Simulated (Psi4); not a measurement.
# C4H6 (Bicyclo[1.1.0]butane) at SVWN5/cc-pVDZ

What is the vertical ionisation energy of C4H6 (Bicyclo[1.1.0]butane) at SVWN5/cc-pVDZ? The job is set up through a Python script.

Program for the calculation: Psi4 1.11.

1 further run of the same task is left out (set aside as unsound or not needed).

**Measured values to compare with.**

NIST CCCBDB quotes, for the gas: dipole moment 0.68 D.

The runs below are set against these values where they give the same quantity.

## 1. Starting point

The species is C4H6 (10 atoms), meant as a singlet with charge 0. SMILES: `C1C2CC12`. The shape is that of a PBE0-D4/def2-TZVP optimisation.

Bond lengths: C1–C2 1.489 Å, C2–C3 1.489 Å, C1–C4 1.489 Å, C2–C4 1.478 Å, C3–C4 1.489 Å, C1–H5 1.086 Å, C1–H6 1.091 Å, C2–H7 1.078 Å, C3–H8 1.091 Å, C3–H9 1.086 Å, C4–H10 1.078 Å. Some angles: C1–C2–C3 98.3°, C1–C2–C4 60.3°, C3–C2–C4 60.3°, C2–C1–C4 59.5°, C2–C3–C4 59.5°, C1–C4–C2 60.3°, C1–C4–C3 98.3°, C2–C4–C3 60.3°, C1–C2–H7 130.1°, C3–C2–H7 130.1°.

## 2. Energy and gradient at SVWN5/cc-pVDZ

File job.py:

```python
import psi4

psi4.set_memory('2200 MB')
psi4.set_num_threads(1)
psi4.core.set_output_file('c4h6.out', False)

m = psi4.geometry("""
0 1
C     -0.94554336     1.75033993    -0.95669275
C     -0.90721972    -1.04609569    -0.64211004
C      0.44280063    -1.16091545     1.82460616
C      1.44051933     0.42093649    -0.27845114
H     -1.09819544     2.46921064    -2.87295063
H     -1.88794978     2.90556730     0.46700802
H     -1.32430117    -2.52338909    -1.98024401
H     -0.39062529    -0.23417486     3.46660809
H      1.45881188    -2.89273606     2.24962447
H      3.21170293     0.31123789    -1.27739817
units bohr
symmetry c1
no_reorient
no_com
""")

psi4.set_options({
    'basis': 'cc-pVDZ',
    'puream': True,
    'e_convergence': 1e-09,
    'd_convergence': 1e-08,
    'scf_type': 'pk',
    'dft_radial_points': 99,
    'dft_spherical_points': 590,
})

e_tot = psi4.gradient("scf", dft_functional={"name": "SVWN5", "x_functionals": {"LDA_X": {}}, "c_functionals": {"LDA_C_VWN": {}}})
print('gradient / Eh bohr^-1')
print(e_tot.np.round(6))
for k, v in sorted(psi4.core.scalar_variables().items()):
    print(f'{k:45s} {v:18.10f}')
```

Command:

```bash
$ python job.py
```

c4h6.out:

```text
[...]
  Running in c1 symmetry.
[...]
  Nuclear repulsion =  116.967317420389790
[...]
  Multiplicity = 1
[...]
  Nalpha       = 15
  Nbeta        = 15
[...]
    Number of basis functions: 86
[...]
   @RKS iter   1:  -153.94704734232261    5.09519e-01   1.11664e-02 ADIIS/DIIS
[...]
   @RKS iter  12:  -154.48522624105846   -7.38964e-13   6.16911e-10 DIIS
[...]
    Orbital Energies [Eh]
    ---------------------
    Doubly Occupied:
       1A     -9.794925     2A     -9.794848     3A     -9.789960
       4A     -9.789946     5A     -0.849796     6A     -0.618514
       7A     -0.513331     8A     -0.509946     9A     -0.467362
      10A     -0.386615    11A     -0.375198    12A     -0.319990
      13A     -0.284447    14A     -0.279792    15A     -0.213120
[...]
  @RKS Final Energy:  -154.48522624105846
   => Energetics <=
    Nuclear Repulsion Energy =            116.9673174203897901
    One-Electron Energy =                -439.5617765809636808
    Two-Electron Energy =                 190.5666791367005430
    DFT Exchange-Correlation Energy =     -22.4574462171851224
    Empirical Dispersion Energy =           0.0000000000000000
    VV10 Nonlocal Energy =                  0.0000000000000000
    Total Energy =                       -154.4852262410584558
[...]
 Multipole Moments:
 ------------------------------------------------------------------------------------
     Multipole            Electronic (a.u.)      Nuclear  (a.u.)        Total (a.u.)
 ------------------------------------------------------------------------------------
 L = 1.  Multiply by 2.5417464519 to convert [e a0] to [Debye]
 Dipole X            :         -0.0237650            0.1527844            0.1290194
 Dipole Y            :          0.0273938           -0.1786925           -0.1512987
 Dipole Z            :          0.0404684           -0.2632388           -0.2227704
 Magnitude           :                                                    0.2986034
[...]
  -Total Gradient:
     Atom            X                  Y                   Z
    ------   -----------------  -----------------  -----------------
       1       -0.004128720873     0.007164245789    -0.002229258480
       2        0.002459029997    -0.004699833353    -0.006142087494
       3        0.000891395334    -0.003358870636     0.007820605585
       4        0.004477346290    -0.003444265529    -0.005836926391
       5        0.000817574617    -0.004372448783     0.012308839632
       6        0.005813782942    -0.006926687245    -0.009580201937
       7        0.002737876769     0.010125999493     0.009231953413
       8        0.005570322056    -0.006415236029    -0.010067315143
       9       -0.006546332782     0.011067110028    -0.002441967139
      10       -0.012092069673     0.000859747826     0.006936006279
[...]
```

The script printed:

```text
gradient / Eh bohr^-1
[[-0.004129  0.007164 -0.002229]
 [ 0.002459 -0.0047   -0.006142]
 [ 0.000891 -0.003359  0.007821]
 [ 0.004477 -0.003444 -0.005837]
 [ 0.000818 -0.004372  0.012309]
 [ 0.005814 -0.006927 -0.00958 ]
 [ 0.002738  0.010126  0.009232]
 [ 0.00557  -0.006415 -0.010067]
 [-0.006546  0.011067 -0.002442]
 [-0.012092  0.00086   0.006936]]
CURRENT ENERGY                                   -154.4852262411
CURRENT REFERENCE ENERGY                         -154.4852262411
DD SOLVATION ENERGY                                 0.0000000000
DFT FUNCTIONAL TOTAL ENERGY                      -154.4852262411
DFT TOTAL ENERGY                                 -154.4852262411
DFT VV10 ENERGY                                     0.0000000000
DFT XC ENERGY                                     -22.4574462172
GRID ELECTRONS ALPHA                               15.0000007375
GRID ELECTRONS BETA                                15.0000007375
GRID ELECTRONS TOTAL                               30.0000014750
NUCLEAR REPULSION ENERGY                          116.9673174204
ONE-ELECTRON ENERGY                              -439.5617765810
PCM POLARIZATION ENERGY                             0.0000000000
PE ENERGY                                           0.0000000000
SCF ITERATION ENERGY                             -154.4852262411
SCF ITERATIONS                                     12.0000000000
SCF TOTAL ENERGY                                 -154.4852262411
TWO-ELECTRON ENERGY                               190.5666791367
XC GRID RADIAL POINTS                              99.0000000000
XC GRID SPHERICAL POINTS                          590.0000000000
XC GRID TOTAL POINTS                           547775.0000000000
```

Run time: 20 s. Hardware: 1 thread of Intel Xeon Platinum 8375C at 2.90GHz (Ice Lake), shared host; peak memory 0.7 GiB.

## 3. The doublet cation at the same level

File job.py:

```python
import psi4

psi4.set_memory(2200000000)
psi4.set_num_threads(1)
psi4.core.set_output_file('c4h6.out', False)

m = psi4.geometry("""
1 2
C     -0.500360     0.926240    -0.506260
C     -0.480080    -0.553570    -0.339790
C      0.234320    -0.614330     0.965540
C      0.762290     0.222750    -0.147350
H     -0.581140     1.306650    -1.520300
H     -0.999060     1.537560     0.247130
H     -0.700790    -1.335320    -1.047900
H     -0.206710    -0.123920     1.834450
H      0.771970    -1.530770     1.190450
H      1.699560     0.164700    -0.675970
symmetry c1
""")

options = {'basis': 'cc-pVDZ', 'reference': 'uks', 'puream': True, 'e_convergence': 1e-09, 'd_convergence': 1e-08, 'scf_type': 'pk', 'dft_radial_points': 99, 'dft_spherical_points': 590, 'maxiter': 100}
psi4.set_options(options)

energy_value, wavefunction = psi4.gradient('scf', dft_functional={"name": "SVWN5", "x_functionals": {"LDA_X": {}}, "c_functionals": {"LDA_C_VWN": {}}}, return_wfn=True)
print('gradient / Eh bohr^-1')
print(energy_value.np.round(6))
print(f'energy = {wavefunction.energy():.10f} Eh')
```

Command:

```bash
$ python job.py
```

c4h6.out:

```text
[...]
  Running in c1 symmetry.
[...]
  Nuclear repulsion =  116.967317409874767
[...]
  Multiplicity = 2
[...]
  Nalpha       = 15
  Nbeta        = 14
[...]
    Number of basis functions: 86
[...]
   @UKS iter   1:  -153.84827482066191    6.08292e-01   8.40534e-03 DIIS/ADIIS
[...]
   @UKS iter  12:  -154.14294426945116   -1.14255e-11   3.88866e-09 DIIS
[...]
   @S^2 Observed:                7.522944751E-01
[...]
  @UKS Final Energy:  -154.14294426945116
   => Energetics <=
    Nuclear Repulsion Energy =            116.9673174098747666
    One-Electron Energy =                -431.5831684625004527
    Two-Electron Energy =                 182.6073656167901618
    DFT Exchange-Correlation Energy =     -22.1344588336156676
    Empirical Dispersion Energy =           0.0000000000000000
    VV10 Nonlocal Energy =                  0.0000000000000000
    Total Energy =                       -154.1429442694511636
[...]
 Multipole Moments:
 ------------------------------------------------------------------------------------
     Multipole            Electronic (a.u.)      Nuclear  (a.u.)        Total (a.u.)
 ------------------------------------------------------------------------------------
 L = 1.  Multiply by 2.5417464519 to convert [e a0] to [Debye]
 Dipole X            :          0.0908073           -0.0336571            0.0571501
 Dipole Y            :         -0.1063269            0.0393520           -0.0669749
 Dipole Z            :         -0.1566133            0.0579894           -0.0986239
 Magnitude           :                                                    0.1322061
[...]
  -Total Gradient:
     Atom            X                  Y                   Z
    ------   -----------------  -----------------  -----------------
       1       -0.025771061134     0.033869370392     0.029855530209
       2        0.072092923416     0.005866415197    -0.029842483088
       3       -0.017909370251     0.017390755445     0.045596790238
       4       -0.028508334813    -0.056988380281    -0.045416671549
       5        0.002885521945    -0.007683220077     0.012315011116
       6        0.006387579342    -0.005949396497    -0.017264212161
       7        0.003506953502     0.013438370862     0.012315160353
       8        0.009728842950    -0.012956021009    -0.010569269510
       9       -0.006395941612     0.011777443683    -0.006277533226
      10       -0.016016833612     0.001234335891     0.009287196415
[...]
```

Standard output:

```text
gradient / Eh bohr^-1
[[-0.025771  0.033869  0.029856]
 [ 0.072093  0.005866 -0.029842]
 [-0.017909  0.017391  0.045597]
 [-0.028508 -0.056988 -0.045417]
 [ 0.002886 -0.007683  0.012315]
 [ 0.006388 -0.005949 -0.017264]
 [ 0.003507  0.013438  0.012315]
 [ 0.009729 -0.012956 -0.010569]
 [-0.006396  0.011777 -0.006278]
 [-0.016017  0.001234  0.009287]]
energy = -154.1429442695 Eh
```

It took 30 s on 1 thread of Intel Xeon Platinum 8375C at 2.90GHz (Ice Lake), shared host; peak memory 0.71 GiB.

## 4. Summary of results

Level: SVWN5/cc-pVDZ.

| quantity | value |
| --- | --- |
| singlet C4H6: total energy | -154.48523 Eh |
| singlet C4H6: dipole moment | 0.76 D |
| singlet C4H6: HOMO energy | -5.80 eV |
| singlet C4H6: LUMO energy | 1.25 eV |
| singlet C4H6: HOMO–LUMO gap | 7.05 eV |
| singlet C4H6: largest force on an atom | 0.719 eV/Å |
| doublet cation: total energy | -154.14294 Eh |
| doublet cation: HOMO energy (highest over α and β) | -13.68 eV |
| doublet cation: LUMO energy (lowest over α and β) | -12.84 eV |
| doublet cation: ⟨S²⟩ | 0.752 |
| doublet cation: largest force on an atom | 4.024 eV/Å |
| vertical ionisation energy (to the doublet cation) | 9.314 eV |

In words: Removing an electron at fixed nuclei costs 9.31 eV (215 kcal/mol). The largest force (singlet C4H6) is 0.72 eV/Å: the shape isn't a stationary point for this species at this level. The negative HOMO energy of the first species, 5.80 eV, lies 3.51 eV below that difference. At SVWN5/cc-pVDZ: Experiment gives 0.68 D for the dipole moment (NIST CCCBDB), so the computed value is 0.08 D (12 %) too high.
